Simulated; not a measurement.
# SiPH (singlet): the correlation ladder at distance Si1–H3 = 2.322 Å, 6-31G

How much of the correlation energy of SiPH (singlet) does each wave-function method recover here?

Program: an electronic-structure code, Gaussian basis. Level of theory: 6-31G, core rule «outside noble gas», up to 10 orbitals frozen. These are calculated values, not measurements.

The runs, in order: UHF; CCSD(T) on RHF; CCSD(T) on UHF; BCCD(T) on RHF; CISD; CCSDT(Q) on RHF; CCSDT(Q) on UHF; CISDTQ; CCSDTQ on RHF; CASSCF and MRCISD+Q, 2 electrons in 2 orbitals; CASSCF and NEVPT2, 2 electrons in 2 orbitals; CASSCF and MRCISD+Q, 10 electrons in 9 orbitals; CASSCF and NEVPT2, 10 electrons in 9 orbitals; Full CI.

9 further runs of the same task are left out: 7 that didn't finish, 2 set aside as unsound or not needed.

### Step 1. What is computed

The geometry derives from a PBE0/def2-TZVP stationary point (not a proven minimum). One bond is set to the value named and the two fragments are kept rigid.

3 atoms, charge 0, spin multiplicity 1.

Atoms are counted from 1 here; the program's logs count them from 0.

Bond lengths: Si1–P2 1.944 Å.

In the tables R marks a restricted determinant and U an unrestricted one; 'valence' is the active space of 10 electrons in 9 orbitals; 'pair' is the active space of 2 electrons in 2 orbitals; energies count from the table's Hartree-Fock row.

### Step 2. UHF

in.yaml reads:

```yaml
crystal:
  periodic: [false, false, false]
  atoms:
    - {symbol: Si, position_ang: [0.000000, 0.000000, -0.125867]}
    - {symbol: P, position_ang: [0.000000, 0.000000, -2.070267]}
    - {symbol: H, position_ang: [0.000000, 0.000000, 2.196133]}
basis:
  gaussian: {orbitals: 6-31G}
magnetization: {spin_polarized: true, initial_magnetization: 0}
hamiltonian: {xc: hf}
output: {orbitals: {seedname: orbitals}}
```

On the command line:

```sh
$ dft run in.yaml --threads 1 --pin off --events-out ev --progress --plain --max-ram 2393MiB
```

Output:

```text
Functional definition: HF
  name "HF"
  cite "Fock, Z. Phys. 61, 126 (1930) doi:10.1007/BF01340294"
  parent pbe
  exchange = exact_x
  correlation = 0
312 factors; integrals over basis functions are off by at most 1.2e-4 eV
mean field evaluation 1: about -17141.3983 eV, gradient 1.1e1 eV
mean field evaluation 2: about -17141.4019 eV, gradient 1.1e1 eV
mean field evaluation 4: about -17142.6309 eV, gradient 1.0e0 eV
mean field evaluation 8: about -17142.6628 eV, gradient 4.9e-3 eV
mean field evaluation 16: about -17143.6030 eV, gradient 1.1e0 eV
mean field evaluation 32: about -17142.9637 eV, gradient 3.5e0 eV
mean field evaluation 64: about -17142.6142 eV, gradient 2.1e0 eV
mean field evaluation 96: about -17142.6000 eV, gradient 6.1e-1 eV
mean field -17143.65908077 eV, -630.0178508288 hartree, gradient 2.5e-5 eV, S^2 1.574264; 11 other end points of the search recorded, 0 dependent functions left out
reference -17143.65908077 eV, -630.0178508288 hartree; 15, 15 occupied and 13, 13 virtual orbitals, 312 factors
Total energy: -17143.65908077 eV, -630.0178508288 hartree
```

Wall time 5.5 s (1 thread of Intel Xeon at 2.50GHz, shared host).

From the report: ⟨S²⟩ of the determinant 1.574 (pure singlet: 0.00). The determinant is far from a pure spin state, so its energy mixes those of several spin states (harmless only where they are near-degenerate, as at dissociation).

The unrestricted solution breaks the spin symmetry, so the restricted determinant is unstable here.

### Step 3. CCSD(T) on RHF

in.yaml: that of step 2 with these lines changed.

```diff
@@ -8,4 +8,3 @@
   gaussian: {orbitals: 6-31G}
-magnetization: {spin_polarized: true, initial_magnetization: 0}
-hamiltonian: {xc: hf}
-output: {orbitals: {seedname: orbitals}}
+magnetization: {spin_polarized: false}
+correlation: {method: ccsd_t, electrons: outside_noble_gas}
```

Launched as before.

Output, shortened:

```text
Functional definition: HF
  name "HF"
  cite "Fock, Z. Phys. 61, 126 (1930) doi:10.1007/BF01340294"
  parent pbe
[...]
312 factors; integrals over basis functions are off by at most 1.2e-4 eV
[...]
mean field -17142.66280619 eV, -629.9812384133 hartree, gradient 2.5e-6 eV, S^2 0.000000; 5 other end points of the search recorded, 0 dependent functions left out; unrestricted orbitals would lower it
[...]
determinant -17142.66280619 eV, -629.9812384133 hartree, with singles and doubles -17147.33996967 eV, -630.1531210010 hartree
determinant -17134.93411534 eV, -629.6972142632 hartree, with singles and doubles -17138.28241762 eV, -629.8202621026 hartree
10 core orbitals not correlated: weight in the atoms' cores, before any rotation towards them, 1.000 or more for the frozen orbitals, at most 0.000 for the correlated occupied ones
reference -17142.66280619 eV, -629.9812384133 hartree; 5, 5 occupied and 13, 13 virtual orbitals, 312 factors
second order -4.10052282 eV of doubles, -0.00000000 eV of singles
cycle   1  -4.67846264 eV  change   -1.3e-3 eV  update   1.7e-3
[...]
cycle   9  -4.68142599 eV  change    4.9e-6 eV  update   9.6e-7
perturbative correction -0.23611178 eV, -0.0086769479 hartree
Total energy: -17147.58034396 eV, -630.1619545930 hartree
```

Wall time 4 s (1 thread of Intel Xeon at 2.50GHz, shared host).

From the report: correlation -4.9175 eV; T1 0.027; largest double amplitude 0.25.

### Step 4. CCSD(T) on UHF

in.yaml: that of step 3 with these lines changed.

```diff
@@ -8,3 +8,3 @@
   gaussian: {orbitals: 6-31G}
-magnetization: {spin_polarized: false}
+magnetization: {spin_polarized: true, initial_magnetization: 0}
 correlation: {method: ccsd_t, electrons: outside_noble_gas}
```

Launched as before.

Output, shortened:

```text
Functional definition: HF
  name "HF"
  cite "Fock, Z. Phys. 61, 126 (1930) doi:10.1007/BF01340294"
  parent pbe
[...]
312 factors; integrals over basis functions are off by at most 1.2e-4 eV
[...]
mean field -17143.65908077 eV, -630.0178508288 hartree, gradient 2.1e-6 eV, S^2 1.574266; 15 other end points of the search recorded, 0 dependent functions left out
determinant -17143.65908077 eV, -630.0178508288 hartree, with singles and doubles -17147.12246436 eV, -630.1451278283 hartree
determinant -17143.38613691 eV, -630.0078203268 hartree, with singles and doubles -17147.13677727 eV, -630.1456538179 hartree
determinant -17142.76106378 eV, -629.9848493133 hartree, with singles and doubles -17145.50571338 eV, -630.0857133256 hartree
determinant -17140.60843033 eV, -629.9057414930 hartree, with singles and doubles -17143.26362962 eV, -630.0033182671 hartree
determinant -17140.42894001 eV, -629.8991453455 hartree, with singles and doubles -17143.23026095 eV, -630.0020919911 hartree
determinant -17143.65908077 eV, -630.0178508288 hartree, with singles and doubles -17147.24322253 eV, -630.1495656090 hartree
determinant -17143.38613691 eV, -630.0078203268 hartree, with singles and doubles -17147.28610830 eV, -630.1511416319 hartree
[...]
10 core orbitals not correlated: weight in the atoms' cores, before any rotation towards them, 1.000 or more for the frozen orbitals, at most 0.000 for the correlated occupied ones
reference -17143.38613691 eV, -630.0078203268 hartree; 5, 5 occupied and 13, 13 virtual orbitals, 312 factors
second order -2.42943376 eV of doubles, -0.00000000 eV of singles
cycle   1  -3.89996985 eV  change    1.5e-6 eV  update   4.7e-6
perturbative correction -0.22632368 eV, -0.0083172418 hartree
WARN: the results are in doubt because among natural orbitals full CI differs from the method by -0.098 eV
Total energy: -17147.51243043 eV, -630.1594588170 hartree
In doubt: among natural orbitals full CI differs from the method by -0.098 eV
```

Run time: 20 s. Hardware: 1 thread of Intel Xeon at 2.50GHz, shared host.

From the report: ⟨S²⟩ of the determinant 1.301 (pure singlet: 0.00); correlation -4.1263 eV; T1 0.133; largest double amplitude 0.23. The determinant is far from a pure spin state, so its energy mixes those of several spin states (harmless only where they are near-degenerate, as at dissociation). Mind the lines of doubt at the end of the log.

### Step 5. BCCD(T) on RHF

in.yaml: that of step 4 with these lines changed.

```diff
@@ -8,3 +8,3 @@
   gaussian: {orbitals: 6-31G}
-magnetization: {spin_polarized: true, initial_magnetization: 0}
-correlation: {method: ccsd_t, electrons: outside_noble_gas}
+magnetization: {spin_polarized: false}
+correlation: {method: bccd_t, electrons: outside_noble_gas}
```

Launched as before.

Output, shortened:

```text
Functional definition: HF
  name "HF"
  cite "Fock, Z. Phys. 61, 126 (1930) doi:10.1007/BF01340294"
  parent pbe
[...]
312 factors; integrals over basis functions are off by at most 1.2e-4 eV
[...]
mean field -17142.66280619 eV, -629.9812384133 hartree, gradient 2.5e-6 eV, S^2 0.000000; 5 other end points of the search recorded, 0 dependent functions left out; unrestricted orbitals would lower it
[...]
determinant -17142.66280619 eV, -629.9812384133 hartree, with singles and doubles -17147.33996967 eV, -630.1531210010 hartree
determinant -17134.93411534 eV, -629.6972142632 hartree, with singles and doubles -17138.28241762 eV, -629.8202621026 hartree
10 core orbitals not correlated: weight in the atoms' cores, before any rotation towards them, 1.000 or more for the frozen orbitals, at most 0.000 for the correlated occupied ones
reference -17142.66280619 eV, -629.9812384133 hartree; 5, 5 occupied and 13, 13 virtual orbitals, 312 factors
second order -4.10052282 eV of doubles, -0.00000000 eV of singles
cycle   1  -4.65005771 eV  change    2.7e-2 eV  update   3.3e-2
[...]
cycle  11  -4.64991132 eV  change    6.5e-6 eV  update   1.8e-6
perturbative correction -0.27324893 eV, -0.0100417129 hartree
Total energy: -17147.58596644 eV, -630.1621612155 hartree
```

It took 3.4 s on 1 thread of Intel Xeon at 2.50GHz, shared host.

From the report: correlation -4.9232 eV; largest double amplitude 0.26.

### Step 6. CISD

in.yaml: that of step 5 with these lines changed.

```diff
@@ -8,3 +8,2 @@
   gaussian: {orbitals: 6-31G}
-magnetization: {spin_polarized: false}
-correlation: {method: bccd_t, electrons: outside_noble_gas}
+correlation: {active_space: {ras: {orbitals: [5, 0, 13], electrons: 10, max_holes: 2, max_particles: 2}, fixed_orbitals: true}}
```

Launched as before.

Output:

```text
Functional definition: HF
  name "HF"
  cite "Fock, Z. Phys. 61, 126 (1930) doi:10.1007/BF01340294"
  parent pbe
  exchange = exact_x
  correlation = 0
312 factors; integrals over basis functions are off by at most 1.2e-4 eV
mean field evaluation 1: about -17141.3983 eV, gradient 1.6e1 eV
mean field evaluation 2: about -17141.4019 eV, gradient 1.6e1 eV
mean field evaluation 4: about -17142.6309 eV, gradient 1.4e0 eV
mean field evaluation 8: about -17142.6628 eV, gradient 5.7e-2 eV
mean field evaluation 16: about -17134.8997 eV, gradient 2.4e0 eV
mean field evaluation 32: about -17134.5179 eV, gradient 1.6e1 eV
mean field evaluation 64: about -17142.6628 eV, gradient 2.5e-6 eV
mean field -17142.66280619 eV, -629.9812384133 hartree, gradient 2.5e-6 eV, S^2 0.000000; 5 other end points of the search recorded, 0 dependent functions left out
reference -17142.66280619 eV, -629.9812384133 hartree; 15, 15 occupied and 13, 13 virtual orbitals, 312 factors
state -17146.80289402 eV, -630.1333838347 hartree
Total energy: -17146.80289402 eV, -630.1333838347 hartree
```

Wall time 2.8 s (1 thread of Intel Xeon at 2.50GHz, shared host).

From the report: 1,764 determinants.

### Step 7. CCSDT(Q) on RHF

in.yaml: that of step 6 with these lines changed.

```diff
@@ -8,2 +8,3 @@
   gaussian: {orbitals: 6-31G}
-correlation: {active_space: {ras: {orbitals: [5, 0, 13], electrons: 10, max_holes: 2, max_particles: 2}, fixed_orbitals: true}}
+magnetization: {spin_polarized: false}
+correlation: {method: ccsdt_q, electrons: outside_noble_gas}
```

Launched as before.

Output, shortened:

```text
Functional definition: HF
  name "HF"
  cite "Fock, Z. Phys. 61, 126 (1930) doi:10.1007/BF01340294"
  parent pbe
[...]
544 factors; integrals over basis functions are off by at most 5.0e-8 eV
[...]
mean field -17142.66294218 eV, -629.9812434110 hartree, gradient 2.4e-6 eV, S^2 0.000000; 5 other end points of the search recorded, 0 dependent functions left out; unrestricted orbitals would lower it
[...]
determinant -17142.66294218 eV, -629.9812434110 hartree, with singles and doubles -17147.34006157 eV, -630.1531243781 hartree
determinant -17134.93421900 eV, -629.6972180728 hartree, with singles and doubles -17138.28251061 eV, -629.8202655198 hartree
10 core orbitals not correlated: weight in the atoms' cores, before any rotation towards them, 1.000 or more for the frozen orbitals, at most 0.000 for the correlated occupied ones
reference -17142.66294218 eV, -629.9812434110 hartree; 5, 5 occupied and 13, 13 virtual orbitals, 544 factors
second order -4.10055262 eV of doubles, -0.00000000 eV of singles
cycle   1  -4.09951425 eV  change    1.0e-3 eV  update   1.6e-1
[...]
cycle  17  -4.94338212 eV  change   -6.9e-7 eV  update   4.9e-7
perturbative correction -0.04295452 eV, -0.0015785494 hartree
Total energy: -17147.64927883 eV, -630.1644879027 hartree
```

It took 5.5 s on 1 thread of Intel Xeon at 2.50GHz, shared host.

From the report: correlation -4.9863 eV; T1 0.026; largest double amplitude 0.29.

### Step 8. CCSDT(Q) on UHF

in.yaml: that of step 7 with these lines changed.

```diff
@@ -8,3 +8,3 @@
   gaussian: {orbitals: 6-31G}
-magnetization: {spin_polarized: false}
+magnetization: {spin_polarized: true, initial_magnetization: 0}
 correlation: {method: ccsdt_q, electrons: outside_noble_gas}
```

Same command.

Output, shortened:

```text
Functional definition: HF
  name "HF"
  cite "Fock, Z. Phys. 61, 126 (1930) doi:10.1007/BF01340294"
  parent pbe
[...]
544 factors; integrals over basis functions are off by at most 5.0e-8 eV
[...]
mean field -17143.65918407 eV, -630.0178546252 hartree, gradient 2.4e-6 eV, S^2 1.574231; 15 other end points of the search recorded, 0 dependent functions left out
determinant -17143.65918407 eV, -630.0178546252 hartree, with singles and doubles -17147.12256538 eV, -630.1451315406 hartree
determinant -17143.38627065 eV, -630.0078252419 hartree, with singles and doubles -17147.13687123 eV, -630.1456572710 hartree
determinant -17142.76118813 eV, -629.9848538828 hartree, with singles and doubles -17145.50582067 eV, -630.0857172684 hartree
determinant -17140.60855651 eV, -629.9057461300 hartree, with singles and doubles -17143.25783969 eV, -630.0031054912 hartree
determinant -17140.42908624 eV, -629.8991507194 hartree, with singles and doubles -17143.23036545 eV, -630.0020958314 hartree
determinant -17143.65918407 eV, -630.0178546252 hartree, with singles and doubles -17147.24332738 eV, -630.1495694621 hartree
determinant -17143.38627065 eV, -630.0078252419 hartree, with singles and doubles -17147.28620364 eV, -630.1511451356 hartree
10 core orbitals not correlated: weight in the atoms' cores, before any rotation towards them, 1.000 or more for the frozen orbitals, at most 0.000 for the correlated occupied ones
reference -17143.38627065 eV, -630.0078252419 hartree; 5, 5 occupied and 13, 13 virtual orbitals, 544 factors
second order -2.42948128 eV of doubles, -0.00000000 eV of singles
cycle   1  -2.69278881 eV  change   -2.6e-1 eV  update   1.3e-1
[...]
cycle  28  -4.22376939 eV  change    2.0e-7 eV  update   1.4e-7
perturbative correction -0.05029923 eV, -0.0018484625 hartree
Total energy: -17147.66033927 eV, -630.1648943664 hartree
```

Wall time 31 s (1 thread of Intel Xeon at 2.50GHz, shared host).

From the report: ⟨S²⟩ of the determinant 1.301 (pure singlet: 0.00); correlation -4.2741 eV; T1 0.150; largest double amplitude 0.30. The determinant is far from a pure spin state, so its energy mixes those of several spin states (harmless only where they are near-degenerate, as at dissociation).

### Step 9. CISDTQ

in.yaml: that of step 8 with these lines changed.

```diff
@@ -8,3 +8,2 @@
   gaussian: {orbitals: 6-31G}
-magnetization: {spin_polarized: true, initial_magnetization: 0}
-correlation: {method: ccsdt_q, electrons: outside_noble_gas}
+correlation: {active_space: {ras: {orbitals: [5, 0, 13], electrons: 10, max_holes: 4, max_particles: 4}, fixed_orbitals: true}}
```

Same command.

Output:

```text
Functional definition: HF
  name "HF"
  cite "Fock, Z. Phys. 61, 126 (1930) doi:10.1007/BF01340294"
  parent pbe
  exchange = exact_x
  correlation = 0
312 factors; integrals over basis functions are off by at most 1.2e-4 eV
mean field evaluation 1: about -17141.3983 eV, gradient 1.6e1 eV
mean field evaluation 2: about -17141.4019 eV, gradient 1.6e1 eV
mean field evaluation 4: about -17142.6309 eV, gradient 1.4e0 eV
mean field evaluation 8: about -17142.6628 eV, gradient 5.7e-2 eV
mean field evaluation 16: about -17134.8997 eV, gradient 2.4e0 eV
mean field evaluation 32: about -17134.5179 eV, gradient 1.6e1 eV
mean field evaluation 64: about -17142.6628 eV, gradient 2.5e-6 eV
mean field -17142.66280619 eV, -629.9812384133 hartree, gradient 2.5e-6 eV, S^2 0.000000; 5 other end points of the search recorded, 0 dependent functions left out
reference -17142.66280619 eV, -629.9812384133 hartree; 15, 15 occupied and 13, 13 virtual orbitals, 312 factors
state -17147.56176124 eV, -630.1612716907 hartree
Total energy: -17147.56176124 eV, -630.1612716907 hartree
```

Run time: 9.5 s. Hardware: 1 thread of Intel Xeon at 2.50GHz, shared host.

From the report: 276,306 determinants.

### Step 10. CCSDTQ on RHF

in.yaml: that of step 9 with these lines changed.

```diff
@@ -8,2 +8,3 @@
   gaussian: {orbitals: 6-31G}
-correlation: {active_space: {ras: {orbitals: [5, 0, 13], electrons: 10, max_holes: 4, max_particles: 4}, fixed_orbitals: true}}
+magnetization: {spin_polarized: false}
+correlation: {method: ccsdtq, electrons: outside_noble_gas}
```

Launched as before.

Output, shortened:

```text
Functional definition: HF
  name "HF"
  cite "Fock, Z. Phys. 61, 126 (1930) doi:10.1007/BF01340294"
  parent pbe
[...]
544 factors; integrals over basis functions are off by at most 5.0e-8 eV
[...]
mean field -17142.66294218 eV, -629.9812434110 hartree, gradient 2.4e-6 eV, S^2 0.000000; 5 other end points of the search recorded, 0 dependent functions left out; unrestricted orbitals would lower it
[...]
determinant -17142.66294218 eV, -629.9812434110 hartree, with singles and doubles -17147.34006157 eV, -630.1531243781 hartree
determinant -17134.93421900 eV, -629.6972180728 hartree, with singles and doubles -17138.28251061 eV, -629.8202655198 hartree
10 core orbitals not correlated: weight in the atoms' cores, before any rotation towards them, 1.000 or more for the frozen orbitals, at most 0.000 for the correlated occupied ones
reference -17142.66294218 eV, -629.9812434110 hartree; 5, 5 occupied and 13, 13 virtual orbitals, 544 factors
second order -4.10055262 eV of doubles, -0.00000000 eV of singles
cycle   1  -4.09951316 eV  change    1.0e-3 eV  update   1.6e-1
[...]
cycle  19  -4.97856668 eV  change   -3.8e-7 eV  update   4.5e-7
Total energy: -17147.64150886 eV, -630.1642023618 hartree
```

Wall time 26 s (1 thread of Intel Xeon at 2.50GHz, shared host).

From the report: correlation -4.9786 eV; T1 0.026; largest double amplitude 0.29.

### Step 11. CASSCF and MRCISD+Q, 2 electrons in 2 orbitals

in.yaml: that of step 10 with these lines changed.

```diff
@@ -8,3 +8,2 @@
   gaussian: {orbitals: 6-31G}
-magnetization: {spin_polarized: false}
-correlation: {method: ccsdtq, electrons: outside_noble_gas}
+correlation: {method: fic_mrcisd_q, electrons: outside_noble_gas, active_space: {window: {electrons: 2, orbitals: 2}}}
```

Same command.

Output, shortened:

```text
Functional definition: HF
  name "HF"
  cite "Fock, Z. Phys. 61, 126 (1930) doi:10.1007/BF01340294"
  parent pbe
[...]
312 factors; integrals over basis functions are off by at most 1.2e-4 eV
[...]
mean field -17142.66280619 eV, -629.9812384133 hartree, gradient 2.5e-6 eV, S^2 0.000000; 5 other end points of the search recorded, 0 dependent functions left out; unrestricted orbitals would lower it
reference -17142.66280619 eV, -629.9812384133 hartree; 15, 15 occupied and 13, 13 virtual orbitals, 312 factors
state -17143.86000005 eV, -630.0252344762 hartree
contracted CI cycle   1: correlation 0.00000000 eV, 0.0000000000 hartree, residual 1.08e1 eV
contracted CI cycle   2: correlation -3.01092632 eV, -0.1106495013 hartree, residual 2.48e0 eV
contracted CI cycle   3: correlation -3.23577616 eV, -0.1189125806 hartree, residual 9.60e-1 eV
contracted CI cycle   4: correlation -3.27208845 eV, -0.1202470325 hartree, residual 4.31e-1 eV
contracted CI cycle   5: correlation -3.27941094 eV, -0.1205161292 hartree, residual 1.59e-1 eV
contracted CI cycle   6: correlation -3.28018796 eV, -0.1205446841 hartree, residual 6.61e-2 eV
contracted CI cycle   7: correlation -3.28029586 eV, -0.1205486493 hartree, residual 1.98e-2 eV
contracted CI cycle   8: correlation -3.28030811 eV, -0.1205490995 hartree, residual 6.33e-3 eV
contracted CI cycle   9: correlation -3.28030928 eV, -0.1205491427 hartree, residual 2.23e-3 eV
contracted CI cycle  10: correlation -3.28030942 eV, -0.1205491479 hartree, residual 8.57e-4 eV
state -17143.86000005 eV, -630.0252344762 hartree; corrected -17147.54856563 eV, -630.1607867612 hartree
Total energy: -17147.54856563 eV, -630.1607867612 hartree
```

Wall time 3.1 s (1 thread of Intel Xeon at 2.50GHz, shared host).

From the report: 4 determinants; active occupations 1.80, 0.20.

### Step 12. CASSCF and NEVPT2, 2 electrons in 2 orbitals

in.yaml: that of step 11 with these lines changed.

```diff
@@ -8,2 +8,2 @@
   gaussian: {orbitals: 6-31G}
-correlation: {method: fic_mrcisd_q, electrons: outside_noble_gas, active_space: {window: {electrons: 2, orbitals: 2}}}
+correlation: {method: sc_nevpt2, electrons: outside_noble_gas, active_space: {window: {electrons: 2, orbitals: 2}}}
```

The command is unchanged.

Output, shortened:

```text
Functional definition: HF
  name "HF"
  cite "Fock, Z. Phys. 61, 126 (1930) doi:10.1007/BF01340294"
  parent pbe
[...]
312 factors; integrals over basis functions are off by at most 1.2e-4 eV
[...]
mean field -17142.66280619 eV, -629.9812384133 hartree, gradient 2.5e-6 eV, S^2 0.000000; 5 other end points of the search recorded, 0 dependent functions left out; unrestricted orbitals would lower it
reference -17142.66280619 eV, -629.9812384133 hartree; 15, 15 occupied and 13, 13 virtual orbitals, 312 factors
state -17143.86000005 eV, -630.0252344762 hartree
state -17143.86000005 eV, -630.0252344762 hartree; corrected -17147.24392135 eV, -630.1495912902 hartree
Total energy: -17147.24392135 eV, -630.1495912902 hartree
```

It took 3.2 s on 1 thread of Intel Xeon at 2.50GHz, shared host.

From the report: 4 determinants; active occupations 1.80, 0.20.

[end of part 1 of 2]
